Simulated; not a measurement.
# C2H5NS: a spread of methods and bases

How do the results and run time of C2H5NS respond when the settings are drawn wide?

Method: the settings change from run to run; program: unnamed code, Gaussian basis.

### Step 1. The relaxed structure

The geometry comes from an earlier relaxation with PBE0-D4 in a triple-zeta def2 set; it is a stationary point, not always the lowest conformer.

SMILES `N=CCS`, 9 atoms, charge 0, spin multiplicity 1.

Atoms are counted from 1 here; the program's logs count them from 0.

Bond lengths: N1–C2 1.262 Å, N1–H5 1.019 Å, C2–C3 1.492 Å, C2–H6 1.098 Å, C3–S4 1.816 Å, C3–H7 1.090 Å, C3–H8 1.092 Å, S4–H9 1.343 Å. Angles: C2–N1–H5 111.1°, N1–C2–C3 120.9°, N1–C2–H6 123.7°, C3–C2–H6 115.4°, C2–C3–S4 111.7°, C2–C3–H7 109.2°, C2–C3–H8 111.4°, S4–C3–H7 106.5°, S4–C3–H8 109.2°, H7–C3–H8 108.6°, C3–S4–H9 97.0°.

### Step 2. revPBE/6-31++G**

This run has D3(BJ) dispersion, relativity set to scalar.

in.yaml reads:

```yaml
crystal:
  periodic: [false, false, false]
  atoms:
    - {symbol: N, position_ang: [0.375673, -1.215708, -1.360673]}
    - {symbol: C, position_ang: [0.300987, -0.144962, -0.696418]}
    - {symbol: C, position_ang: [0.090005, -0.172690, 0.780032]}
    - {symbol: S, position_ang: [-1.455675, 0.655019, 1.254127]}
    - {symbol: H, position_ang: [0.510144, -1.023234, -2.352424]}
    - {symbol: H, position_ang: [0.369153, 0.855559, -1.144705]}
    - {symbol: H, position_ang: [0.000460, -1.207759, 1.110733]}
    - {symbol: H, position_ang: [0.923181, 0.292503, 1.310904]}
    - {symbol: H, position_ang: [-1.025327, 1.914974, 1.081427]}
basis:
  gaussian: {orbitals: "6-31++G**"}
hamiltonian: {xc: {name: revPBE}, dispersion: d3bj, pseudopotentials: {relativity: scalar}}
output: {forces: true}
```

The run is started by

```console
dft run in.yaml --threads 2 --pin off --events-out ev --progress --plain --max-ram 4352MiB
```

Output, cut to the lines that bear on the results:

```text
Functional definition: revPBE
  name "revPBE"
  cite "Zhang & Yang, Phys. Rev. Lett. 80, 890 (1998) doi:10.1103/PhysRevLett.80.890"
  cite "Perdew, Burke & Ernzerhof, Phys. Rev. Lett. 77, 3865 (1996) doi:10.1103/PhysRevLett.77.3865"
[...]
1141 factors; their error is unknown
[...]
mean field -14504.77434325 eV, -533.0406254251 hartree, gradient 2.1e-5 eV, S^2 0.000000; 0 other end points of the search recorded, 0 dependent functions left out
[...]
reference -14504.77444211 eV, -533.0406290582 hartree; 20, 20 occupied and 90, 90 virtual orbitals, 1141 factors
Total energy: -14505.24655081 eV, -533.0579787330 hartree
Relativity: scalar
Atom 0 at     0.375673    -1.215708    -1.360673 Å, force     0.035320    -1.528917    -0.413624 eV/Å
Atom 1 at     0.300987    -0.144962    -0.696418 Å, force    -0.008298     1.024473     0.433073 eV/Å
Atom 2 at     0.090005    -0.172690     0.780032 Å, force     0.206873    -0.072141     0.106766 eV/Å
Atom 3 at    -1.455675     0.655019     1.254127 Å, force    -0.759532    -0.058247     0.267308 eV/Å
Atom 4 at     0.510144    -1.023234    -2.352424 Å, force     0.066929     0.084783    -0.492383 eV/Å
Atom 5 at     0.369153     0.855559    -1.144705 Å, force     0.023477     0.383667    -0.121150 eV/Å
Atom 6 at     0.000460    -1.207759     1.110733 Å, force    -0.011311    -0.327994     0.107887 eV/Å
Atom 7 at     0.923181     0.292503     1.310904 Å, force     0.309472     0.129942     0.173948 eV/Å
Atom 8 at    -1.025327     1.914974     1.081427 Å, force     0.137071     0.364434    -0.061825 eV/Å
Dipole moment:     0.297493     0.442753    -0.113570 e Å
```

Wall time 2.2 s (2 threads of Arm Neoverse V1, shared host).

Largest force 1.584 eV/Å, dipole 2.62 D.

### Step 3. HF/x2c-TZVPPall

Set apart from the defaults: charge +1, multiplicity 2, atoms shaken by 0.03 Å, density fitting with cc-pVTZ-jkfit.

in.yaml reads:

```yaml
crystal:
  periodic: [false, false, false]
  atoms:
    - {symbol: N, position_ang: [0.387018, -1.234754, -1.331371]}
    - {symbol: C, position_ang: [0.299189, -0.182876, -0.695842]}
    - {symbol: C, position_ang: [0.110231, -0.199072, 0.762570]}
    - {symbol: S, position_ang: [-1.467776, 0.713429, 1.221670]}
    - {symbol: H, position_ang: [0.505043, -1.036267, -2.287340]}
    - {symbol: H, position_ang: [0.357723, 0.846264, -1.177885]}
    - {symbol: H, position_ang: [0.003159, -1.202788, 1.106837]}
    - {symbol: H, position_ang: [0.920868, 0.256066, 1.374035]}
    - {symbol: H, position_ang: [-1.011718, 1.902877, 1.068711]}
basis:
  gaussian: {orbitals: x2c-TZVPPall, fitting: {mean_field: cc-pVTZ-jkfit}}
total_charge: 1
magnetization: {spin_polarized: true, initial_magnetization: 1}
hamiltonian: {xc: {name: HF}}
```

The command is unchanged.

Output:

```text
Functional definition: HF
  name "HF"
  cite "Fock, Z. Phys. 61, 126 (1930) doi:10.1007/BF01340294"
  parent pbe
  exchange = exact_x
  correlation = 0
508 factors; integrals over basis functions are off by at most 1.3e0 eV
mean field evaluation 1: about -14455.4361 eV, gradient 3.7e1 eV
mean field evaluation 2: about -14459.6523 eV, gradient 2.4e1 eV
mean field evaluation 4: about -14462.6184 eV, gradient 2.1e0 eV
mean field evaluation 8: about -14462.6752 eV, gradient 1.7e-3 eV
mean field evaluation 16: about -14462.6454 eV, gradient 4.4e-1 eV
mean field evaluation 32: about -14452.8765 eV, gradient 1.2e1 eV
mean field evaluation 64: about -14460.7702 eV, gradient 8.4e-1 eV
mean field evaluation 96: about -14457.7172 eV, gradient 2.5e1 eV
mean field evaluation 128: about -14452.1981 eV, gradient 1.0e1 eV
mean field -14462.67517168 eV, -531.4935094060 hartree, gradient 1.4e-5 eV, S^2 0.767142; 2 other end points of the search recorded, 0 dependent functions left out
reference -14462.67517168 eV, -531.4935094060 hartree; 20, 19 occupied and 185, 186 virtual orbitals, 508 factors
Total energy: -14462.67517168 eV, -531.4935094060 hartree
Relativity: scalar
```

It took 15 s on 2 threads of Arm Neoverse V1, shared host.

⟨S²⟩ 0.767.

### Step 4. SVWN5/aug-pcseg-2

in.yaml reads:

```yaml
crystal:
  periodic: [false, false, false]
  atoms:
    - {symbol: N, position_ang: [0.375673, -1.215708, -1.360673]}
    - {symbol: C, position_ang: [0.300987, -0.144962, -0.696418]}
    - {symbol: C, position_ang: [0.090005, -0.172690, 0.780032]}
    - {symbol: S, position_ang: [-1.455675, 0.655019, 1.254127]}
    - {symbol: H, position_ang: [0.510144, -1.023234, -2.352424]}
    - {symbol: H, position_ang: [0.369153, 0.855559, -1.144705]}
    - {symbol: H, position_ang: [0.000460, -1.207759, 1.110733]}
    - {symbol: H, position_ang: [0.923181, 0.292503, 1.310904]}
    - {symbol: H, position_ang: [-1.025327, 1.914974, 1.081427]}
basis:
  gaussian: {orbitals: aug-pcseg-2}
hamiltonian: {xc: {name: SVWN5}}
output: {forces: true}
```

Launched as before.

Output, cut to the lines that bear on the results:

```text
Functional definition: SVWN5
  name "SVWN5"
  cite "Dirac, Proc. Camb. Phil. Soc. 26, 376 (1930) doi:10.1017/S0305004100016108"
  cite "Slater, Phys. Rev. 81, 385 (1951) doi:10.1103/PhysRev.81.385"
  cite "Vosko, Wilk & Nusair, Can. J. Phys. 58, 1200 (1980) doi:10.1139/p80-159"
[...]
1223 factors; their error is unknown
[...]
mean field -14412.93174674 eV, -529.6654722565 hartree, gradient 3.5e-5 eV, S^2 0.000000; 0 other end points of the search recorded, 0 dependent functions left out
[...]
reference -14412.93181160 eV, -529.6654746401 hartree; 20, 20 occupied and 283, 283 virtual orbitals, 1223 factors
Total energy: -14412.93181160 eV, -529.6654746401 hartree
Atom 0 at     0.375673    -1.215708    -1.360673 Å, force    -0.049283    -0.185450     0.286599 eV/Å
Atom 1 at     0.300987    -0.144962    -0.696418 Å, force    -0.119144    -0.156228     0.611636 eV/Å
Atom 2 at     0.090005    -0.172690     0.780032 Å, force    -0.202493     0.251804    -0.491911 eV/Å
Atom 3 at    -1.455675     0.655019     1.254127 Å, force    -0.025958    -0.381045    -0.036621 eV/Å
Atom 4 at     0.510144    -1.023234    -2.352424 Å, force     0.058098     0.008405    -0.433354 eV/Å
Atom 5 at     0.369153     0.855559    -1.144705 Å, force     0.005458     0.344684    -0.125466 eV/Å
Atom 6 at     0.000460    -1.207759     1.110733 Å, force    -0.032842    -0.331121     0.080346 eV/Å
Atom 7 at     0.923181     0.292503     1.310904 Å, force     0.236919     0.136067     0.158355 eV/Å
Atom 8 at    -1.025327     1.914974     1.081427 Å, force     0.129243     0.312884    -0.049584 eV/Å
Dipole moment:     0.268526     0.412031    -0.086054 e Å
```

Run time: 4 s. Hardware: 2 threads of Arm Neoverse V1, shared host.

Largest force 0.642 eV/Å, dipole 2.40 D.

### Step 5. HSE06/aug-pcseg-2

Set apart from the defaults: coordinates scaled by 0.92.

in.yaml reads:

```yaml
crystal:
  periodic: [false, false, false]
  atoms:
    - {symbol: N, position_ang: [0.345619, -1.118452, -1.251819]}
    - {symbol: C, position_ang: [0.276908, -0.133365, -0.640705]}
    - {symbol: C, position_ang: [0.082805, -0.158875, 0.717629]}
    - {symbol: S, position_ang: [-1.339221, 0.602617, 1.153797]}
    - {symbol: H, position_ang: [0.469332, -0.941375, -2.164230]}
    - {symbol: H, position_ang: [0.339621, 0.787114, -1.053129]}
    - {symbol: H, position_ang: [0.000423, -1.111138, 1.021874]}
    - {symbol: H, position_ang: [0.849326, 0.269102, 1.206031]}
    - {symbol: H, position_ang: [-0.943301, 1.761776, 0.994913]}
basis:
  gaussian: {orbitals: aug-pcseg-2}
hamiltonian: {xc: {name: HSE06}}
output: {forces: true}
```

The command is unchanged.

Output, cut to the lines that bear on the results:

```text
Functional definition: HSE06
  name "HSE06"
  cite "Heyd, Scuseria & Ernzerhof, J. Chem. Phys. 118, 8207 (2003) doi:10.1063/1.1564060"
  cite "Krukau, Vydrov, Izmaylov & Scuseria, J. Chem. Phys. 125, 224106 (2006) doi:10.1063/1.2404663"
  cite "Heyd & Scuseria, J. Chem. Phys. 120, 7274 (2004) doi:10.1063/1.1668634"
  cite "Ernzerhof & Perdew, J. Chem. Phys. 109, 3313 (1998) doi:10.1063/1.476928"
  cite "Perdew, Burke & Ernzerhof, Phys. Rev. Lett. 77, 3865 (1996) doi:10.1103/PhysRevLett.77.3865"
  parent pbe
[...]
  # The whole range is PBE's own exchange, as in plane waves. The composition of these papers is wPBEh.
[...]
1228 factors; their error is unknown
158 factors; integrals over basis functions are off by at most 1.8e-6 eV
[...]
Total energy: -14471.72046227 eV, -531.8259177041 hartree
Atom 0 at     0.345619    -1.118452    -1.251819 Å, force     0.188382    -9.130242    -2.120068 eV/Å
Atom 1 at     0.276908    -0.133365    -0.640705 Å, force    -0.006448     4.908917     2.374628 eV/Å
Atom 2 at     0.082805    -0.158875     0.717629 Å, force    -0.054754     0.348680     1.367833 eV/Å
Atom 3 at    -1.339221     0.602617     1.153797 Å, force    -4.844158    -1.403630     1.743062 eV/Å
Atom 4 at     0.469332    -0.941375    -2.164230 Å, force     0.571138     0.308106    -4.431566 eV/Å
Atom 5 at     0.339621     0.787114    -1.053129 Å, force     0.261986     3.510572    -1.610135 eV/Å
Atom 6 at     0.000423    -1.111138     1.021874 Å, force    -0.119488    -3.625282     1.193961 eV/Å
Atom 7 at     0.849326     0.269102     1.206031 Å, force     2.987839     1.462163     1.919104 eV/Å
Atom 8 at    -0.943301     1.761776     0.994913 Å, force     1.015503     3.620716    -0.436819 eV/Å
Dipole moment:     0.295270     0.399024    -0.100527 e Å
```

Wall time 14 s (2 threads of Arm Neoverse V1, shared host); peak memory 0.99 GiB.

Largest force 9.375 eV/Å, dipole 2.43 D.

### Step 6. r2SCAN0/def2-TZVPP

in.yaml reads:

```yaml
crystal:
  periodic: [false, false, false]
  atoms:
    - {symbol: N, position_ang: [0.375673, -1.215708, -1.360673]}
    - {symbol: C, position_ang: [0.300987, -0.144962, -0.696418]}
    - {symbol: C, position_ang: [0.090005, -0.172690, 0.780032]}
    - {symbol: S, position_ang: [-1.455675, 0.655019, 1.254127]}
    - {symbol: H, position_ang: [0.510144, -1.023234, -2.352424]}
    - {symbol: H, position_ang: [0.369153, 0.855559, -1.144705]}
    - {symbol: H, position_ang: [0.000460, -1.207759, 1.110733]}
    - {symbol: H, position_ang: [0.923181, 0.292503, 1.310904]}
    - {symbol: H, position_ang: [-1.025327, 1.914974, 1.081427]}
basis:
  gaussian: {orbitals: def2-TZVPP}
hamiltonian: {xc: {name: r2SCAN0}}
```

Same command.

Output, cut to the lines that bear on the results:

```text
Functional definition: r2SCAN0
  name "r2SCAN0"
  cite "Bursch, Neugebauer, Ehlert & Grimme, J. Chem. Phys. 156, 134105 (2022) doi:10.1063/5.0086040"
  cite "Furness, Kaplan, Ning, Perdew & Sun, J. Phys. Chem. Lett. 11, 8208 (2020) doi:10.1021/acs.jpclett.0c02405"
  cite "Furness, Kaplan, Ning, Perdew & Sun, J. Phys. Chem. Lett. 11, 9248 (2020) doi:10.1021/acs.jpclett.0c03077"
  parent r2scan
[...]
1125 factors; their error is unknown
[...]
mean field -14478.51731303 eV, -532.0756973622 hartree, gradient 6.4e-5 eV, S^2 0.000000; 0 other end points of the search recorded, 0 dependent functions left out
reference -14478.51732125 eV, -532.0756976645 hartree; 20, 20 occupied and 185, 185 virtual orbitals, 1125 factors
Total energy: -14478.51732125 eV, -532.0756976645 hartree
```

It took 5 s on 2 threads of Arm Neoverse V1, shared host.

(Continued in part 2 of 2.)
